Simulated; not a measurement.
**Question.** CaSe (rock salt, Fm-3m) is relaxed with PBE in a plane-wave PAW code. What lattice parameters of the conventional cell result?

**Answer.** a = 5.958 Å.

**Question.** Is it a metal or does it have a gap at this level?

**Answer.** A gap of 2.08 eV, indirect.

Measured, for comparison: gap (eV) 3.85 [indirect; temperature not stated; as given in arXiv:2211.14644] against 2.08 (no spin–orbit coupling); a (Å) 5.916 [room temperature; as given in M J Lucero, T M Henderson, G E Scuseria, Journal of Physics Condensed Matter (2012), arXiv:1111.4515] against 5.958. The calculation is for a static lattice.

The PBE relaxation kept the symmetry of its start. Spin–orbit coupling is left out wherever it is not named.

Potentials: the later of the program's two PAW sets.
